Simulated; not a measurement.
For zinc-blende AgI (metastable phase), revPBE (plane waves, PAW) gives:

equilibrium lattice constant a: 6.747 Å
bulk modulus B0: 20.8 GPa
cohesive energy: 1.88 eV/atom

**Question.** What does HSE06 (plane waves, PAW) give for the same quantities?

**Answer.** 
- lattice constant a: 6.618 Å (drops by 1.9 %)
- bulk modulus: 25.9 GPa (grows by 25 %)
- cohesive energy: 2.19 eV/atom (goes up by 0.31 eV/atom)

For comparison: lattice constant a 6.499 Å (measured, temperature not stated, not corrected to a static lattice; as tabulated in Jana et al. (2018), arXiv:1803.03840).

Changes are worked out from the printed values.

Unless a cell is named, each level is at its own relaxed cell (revPBE 38.39, HSE06 36.23 Å³/atom).

Levels without +SOC leave out spin–orbit coupling, which shifts energies and cells of such heavy elements.

Caveats: revPBE's cell volume is over a tenth larger than the measured one for the same phase, as this functional tends to give too large cells. The program's density-functional and Hartree–Fock values are scalar-relativistic unless marked +SOC, with PAW data made under PBE.
